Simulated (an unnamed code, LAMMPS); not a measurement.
**Ladder of methods for the bulk modulus of zinc-blende CdTe**

Reference value: 43.7 GPa (measured, room temperature, not corrected to a static lattice, our sources range from 42.0 to 43.7; as tabulated in Elmahjoubi et al. (2023), arXiv:2303.01780).

What do BOP CdZnTe_v2.bop.table, LDA, PBE, r²SCAN, Hartree–Fock give, and how far is each from the reference?


```tsv
level (code)	value (GPa)	cell (Å³/atom)	difference (%)
BOP CdZnTe_v2.bop.table (LAMMPS)	36.9	34.09	-15.6
LDA (unnamed code)	46.2	32.90	+5.7
PBE (unnamed code)	35.1	36.23	-19.7
r²SCAN (unnamed code)	40.3	35.25	-7.8
Hartree–Fock (unnamed code)	36.9	38.48	-15.6
```

The reference is not for a static lattice or low temperature, so close values are not ranked against it.

The reference isn't brought to a static lattice, while the calculations are for one, so the differences are not the levels' errors alone. A static lattice is as a rule stiffer than a warm one, by over a tenth in soft solids. Hartree–Fock: the cell is over a tenth larger than the published one in the same zinc-blende phase, as the method leaves out electron correlation, which helps to bind the solid. Each level is taken at its own relaxed cell. Cutoffs and k meshes differ between the levels. The unnamed code's density-functional and Hartree–Fock values are scalar-relativistic unless marked +SOC, with PAW data made under PBE.

Empirical potentials (BOP CdZnTe_v2.bop.table) are fitted to chosen data: where that held the value shown, agreement is built in, and what lay outside the fit can be far off.

Differences are worked out from the printed values.

The unnamed code is a first-principles code.
